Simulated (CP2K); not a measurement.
# PM6 run of CH3Cl (chloromethane)

What is the energy change on altering one bond length of CH3Cl (chloromethane) at PM6? 

The results are computed with CP2K 2026.2.

12 further runs of the same task are left out: 10 that didn't finish, 2 set aside as unsound or not needed.

**What was measured.**

From NIST CCCBDB, for the gas: dipole moment 1.87 D.

The runs below are set against these values where they give the same quantity.

### Step 1. Starting point

CH3Cl: 5 atoms, total charge 0, spin state singlet. SMILES: `CCl`. The shape is that of a PBE0-D4/def2-TZVP optimisation.

Bond lengths: C1–Cl2 1.773 Å, C1–H3 1.087 Å, C1–H4 1.088 Å, C1–H5 1.088 Å. Angles: Cl2–C1–H3 108.7°, Cl2–C1–H4 108.7°, Cl2–C1–H5 108.6°, H3–C1–H4 110.3°, H3–C1–H5 110.3°, H4–C1–H5 110.3°.

### Step 2. The energy at PM6

Input file mol.inp:

```
&FORCE_EVAL
    METHOD QS
    &DFT
        # Quickstep
        &QS
            METHOD PM6
            EPS_DEFAULT 1.0E-10
            &SE
                &COULOMB
                    CUTOFF [angstrom] 50
                    RC_RANGE [angstrom] 0
                &END COULOMB
                &EXCHANGE
                    CUTOFF [angstrom] 50
                    RC_RANGE [angstrom] 0
                &END EXCHANGE
            &END SE
        &END QS
        &POISSON
            PERIODIC NONE
            POISSON_SOLVER ANALYTIC
        &END POISSON
        &SCF
            SCF_GUESS ATOMIC
            EPS_SCF 1.0E-07
            MAX_SCF 40
            &OT
                MINIMIZER DIIS
                PRECONDITIONER FULL_ALL
            &END OT
            &OUTER_SCF
                EPS_SCF 1.0E-07
                MAX_SCF 10
            &END OUTER_SCF
        &END SCF
        &PRINT
            &MOMENTS
                PERIODIC F
                REFERENCE COM
                MAX_MOMENT 1
            &END MOMENTS
            &MO_CUBES
                NLUMO 3
                NHOMO -1
                WRITE_CUBE F
            &END MO_CUBES
            &HIRSHFELD OFF
            &END HIRSHFELD
        &END PRINT
    &END DFT
    &SUBSYS
        # box in angstrom
        &CELL
            ABC 10.3 9.7 9.6
            PERIODIC NONE
        &END CELL
        &COORD
            C      4.734400     4.707850     4.789000
            Cl     6.324700     4.407050     4.065200
            H      4.570500     3.982450     5.582400
            H      3.975300     4.600750     4.017600
            H      4.721500     5.717550     5.192800
        &END COORD
    &END SUBSYS
&END FORCE_EVAL

&GLOBAL
    PROJECT mol
    RUN_TYPE ENERGY
    PRINT_LEVEL MEDIUM
&END GLOBAL
```

Launch:

```sh
$ OMP_NUM_THREADS=1 cp2k.psmp -i mol.inp -o mol.out
```

Output, shortened:

```text
CP2K| version string:                                       CP2K version 2026.2
[...]
 GLOBAL| Method name                                                        CP2K
[...]
 GLOBAL| Run type                                                         ENERGY
[...]
                             - Atoms:                                          5
[...]
                             - Spherical basis functions:                     16
[...]
 Number of electrons:                                                         14
[...]
     1 OT DIIS     0.15E+00    0.0     0.30896578       -13.1428090452 -1.31E+01
[...]
     4 OT DIIS     0.15E+00    0.0     0.00000010       -15.3592226438 -5.88E-12
  *** SCF run converged in     4 steps ***
  Core-core repulsion energy [eV]:                            461.07926948319806
  Core Hamiltonian energy [eV]:                              -662.16556229505511
  Two-electron integral energy [eV]:                         -433.71882057520639
  Electronic energy [eV]:                                    -879.02497258265828
  Total energy [eV]:                                         -417.94570309946016
  Atomic reference energy [eV]:                               417.29751560885393
  Heat of formation [kcal/mol]:                               -14.94755981545627
[...]
 SE_DIPOLE| Moment [Debye]          1.68223097      -0.31835133      -0.76547257
 SE_DIPOLE| Derivative [a.u.]       0.00000000       0.00000000       0.00000000
 *** WARNING in qs_scf_post_se.F:140 :: Printing of MO cube files not ***
 *** implemented for Semi-Empirical method.                           ***
 ENERGY| Total FORCE_EVAL ( QS ) energy [hartree]            -15.359222643825980
[...]
```

It took 0.58 s on 1 thread of Arm Neoverse V1, shared host.

### Step 3. The distorted shape at the same level

Input file calc.inp:

```
&GLOBAL
 PROJECT calc
 RUN_TYPE ENERGY
 PRINT_LEVEL MEDIUM
&END

&FORCE_EVAL
 METHOD QUICKSTEP
 &DFT
  &QS
   METHOD PM6
   EPS_DEFAULT 1.0E-10
   &SE
    &COULOMB
     CUTOFF [angstrom] 50
     RC_RANGE [angstrom] 0
    &END
    &EXCHANGE
     CUTOFF [angstrom] 50
     RC_RANGE [angstrom] 0
    &END
   &END
  &END
  ! cluster boundary conditions
  &POISSON
   PERIODIC NONE
   POISSON_SOLVER ANALYTIC
  &END
  ! SCF settings
  &SCF
   SCF_GUESS ATOMIC
   EPS_SCF 1.0E-07
   MAX_SCF 40
   &OT
    MINIMIZER CG
    PRECONDITIONER FULL_ALL
   &END
   &OUTER_SCF
    EPS_SCF 1.0E-07
    MAX_SCF 5
   &END
  &END
  &PRINT
   &MOMENTS
    PERIODIC F
    REFERENCE COM
    MAX_MOMENT 1
   &END
   &MO_CUBES
    NLUMO 3
    NHOMO -1
    WRITE_CUBE F
   &END
   &HIRSHFELD OFF
   &END
  &END
 &END
 ! structure
 &SUBSYS
  ! vacuum box
  &CELL
   ABC 10.3 10.1 10
   PERIODIC NONE
  &END
  &COORD
   C      4.734400     5.089208     4.790642
   Cl     6.324700     4.788408     4.066842
   H      4.488547     4.001093     5.980758
   H      3.975300     4.982108     4.019242
   H      4.721500     6.098907     5.194442
  &END
 &END
&END
```

Launch:

```sh
$ OMP_NUM_THREADS=1 cp2k.psmp -i calc.inp > calc.out 2>&1
```

Output, shortened:

```text
CP2K| version string:                                       CP2K version 2026.2
[...]
 GLOBAL| Method name                                                        CP2K
[...]
 GLOBAL| Run type                                                         ENERGY
[...]
                             - Atoms:                                          5
[...]
                             - Spherical basis functions:                     16
[...]
 Number of electrons:                                                         14
[...]
     1 OT CG       0.15E+00    0.0     0.25172462       -13.3515004128 -1.34E+01
[...]
     8 OT CG       0.36E+00    0.0     0.00000008       -15.2774839816 -3.42E-12
  *** SCF run converged in     8 steps ***
  Core-core repulsion energy [eV]:                            440.99143610117181
  Core Hamiltonian energy [eV]:                              -657.99931226859098
  Two-electron integral energy [eV]:                         -397.42720963857045
  Electronic energy [eV]:                                    -856.71291708787624
  Total energy [eV]:                                         -415.72148098670442
  Atomic reference energy [eV]:                               417.29751560885393
  Heat of formation [kcal/mol]:                                36.34422466835348
[...]
 SE_DIPOLE| Moment [Debye]          1.85836085       0.11560725      -1.28968124
 SE_DIPOLE| Derivative [a.u.]       0.00000000       0.00000000       0.00000000
 *** WARNING in qs_scf_post_se.F:140 :: Printing of MO cube files not ***
 *** implemented for Semi-Empirical method.                           ***
 ENERGY| Total FORCE_EVAL ( QS ) energy [hartree]            -15.277483981636632
[...]
```

It took 0.73 s on 1 thread of Arm Neoverse V1, shared host.

### Step 4. Summary of results

At PM6:

```
                                                         quantity           value
                                        first shape: total energy    -15.35922 Eh
                                       first shape: dipole moment          1.88 D
                                   first shape: heat of formation  -14.9 kcal/mol
                                    distorted shape: total energy    -15.27748 Eh
                                   distorted shape: dipole moment          2.26 D
                               distorted shape: heat of formation   36.3 kcal/mol
energy change with the C1–H3 bond stretched from 1.087 to 1.631 Å        2.224 eV
```

One bond (distorted shape) is far stretched, which a spin-restricted single reference describes badly. With the C1–H3 bond stretched from 1.087 to 1.631 Å the energy rises by 2.22 eV (51 kcal/mol). The first shape isn't relaxed at this level, so the change isn't measured from a minimum. A restricted reference can't describe the breaking bond well at this length. The measured dipole moment is 1.87 D (NIST CCCBDB); the computed value is within 0.01 D.
